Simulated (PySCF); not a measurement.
Isomers of C4H11N: computed energies against enthalpies of formation

**Measured values to compare with.**

CRC Handbook of Chemistry and Physics lists, for the gas at 298.15 K: enthalpy of formation of `CC(C)(C)N` (tert-butylamine) -121 kJ/mol; enthalpy of formation of `CC(C)CN` (isobutylamine) -98.7 kJ/mol; enthalpy of formation of `CCCCN` (butylamine) -91.9 kJ/mol.

The runs below try to reproduce these values; the comparison stands at the end.

Differences of these values give the isomerisation enthalpies. Geometries: PBE0-D3(BJ)/def2-TZVP; runs in PySCF, gas phase, with a dispersion term only where the level names one. Total electronic energies (Eh):

| SMILES | PBE0-D3(BJ)/def2-TZVP |
| --- | --- |
| CC(C)(C)N | -213.63181 |
| CC(C)CN | -213.62603 |
| CCCCN | -213.62428 |

Geometry of `CC(C)(C)N` (Å):
```
atom  x, y, z in Å
C1    -0.1457   -1.3891   -0.4094
C2    -0.0361    0.0359    0.1355
C3    -1.0972    0.9170   -0.5097
C4     1.3504    0.5936   -0.1570
N5    -0.2374    0.0964    1.5845
H6    -1.1321   -1.8094   -0.1930
H7     0.0031   -1.4201   -1.4926
H8     0.6062   -2.0364    0.0512
H9    -2.1008    0.5442   -0.2831
H10   -1.0217    1.9385   -0.1328
H11   -0.9851    0.9321   -1.5961
H12    1.5426    0.6197   -1.2320
H13    2.1237   -0.0265    0.3063
H14    1.4421    1.6056    0.2415
H15   -1.1529   -0.2701    1.8217
H16    0.4409   -0.4943    2.0533
```

Geometry of `CC(C)CN` (Å):
```
atom  x, y, z in Å
C1    -0.7642    1.3463    0.1340
C2    -0.3913   -0.1227    0.2524
C3    -1.3594   -1.0045   -0.5200
C4     1.0389   -0.3726   -0.2100
N5     1.9996    0.3412    0.6175
H6    -1.7574    1.5365    0.5486
H7    -0.7788    1.6509   -0.9178
H8    -0.0399    1.9736    0.6547
H9    -0.4443   -0.4060    1.3136
H10   -2.3862   -0.8575   -0.1769
H11   -1.1159   -2.0646   -0.4100
H12   -1.3318   -0.7646   -1.5879
H13    1.1418   -0.0058   -1.2380
H14    1.2123   -1.4602   -0.2453
H15    2.0208   -0.0549    1.5498
H16    2.9340    0.2538    0.2400
```

Geometry of `CCCCN` (Å):
```
atom  x, y, z in Å
C1     2.1804    0.0157    0.4553
C2     0.6732    0.0424    0.6408
C3    -0.0840   -0.4370   -0.5864
C4    -1.5999   -0.4491   -0.4183
N5    -2.2423    0.8367   -0.2028
H6     2.4838    0.6497   -0.3826
H7     2.5328   -0.9976    0.2437
H8     2.7028    0.3706    1.3465
H9     0.3600    1.0622    0.8911
H10    0.3958   -0.5817    1.4989
H11    0.2503   -1.4505   -0.8414
H12    0.1769    0.1947   -1.4458
H13   -2.0548   -0.9045   -1.3035
H14   -1.8643   -1.0978    0.4243
H15   -1.9081    1.2676    0.6498
H16   -2.0220    1.4735   -0.9596
```

Zero-point and thermal terms are left out, so the computed numbers are electronic energies.

**Comparison with experiment**

Relative to `CC(C)(C)N`, the lowest by measurement, in kJ/mol (measured: enthalpies at 298.15 K; computed: electronic energies):

| SMILES | measured | PBE0-D3(BJ)/def2-TZVP |
| --- | --- | --- |
| CC(C)(C)N | 0.0 | 0.0 |
| CC(C)CN | 22.3 | 15.2 |
| CCCCN | 29.1 | 19.7 |

Measured values: -121 kJ/mol (298.15 K; CRC Handbook of Chemistry and Physics) for the first row; the others come from the same table. Mean unsigned miss over the other isomers: PBE0-D3(BJ)/def2-TZVP 8.3 kJ/mol. One conformer stands for `CC(C)CN` and `CCCCN`, not necessarily the lowest, while the measurement averages over conformers. Where a level misses, the cause wasn't examined.

Timing: 3 timed runs behind this (PBE0-D3(BJ)/def2-TZVP geometry optimisation; inputs of 16 atoms) needed 2.3 to 3 min of wall time each, on one thread of Arm Neoverse V1 or Arm Neoverse V2. The hosts were shared with other jobs, which can slow a run.
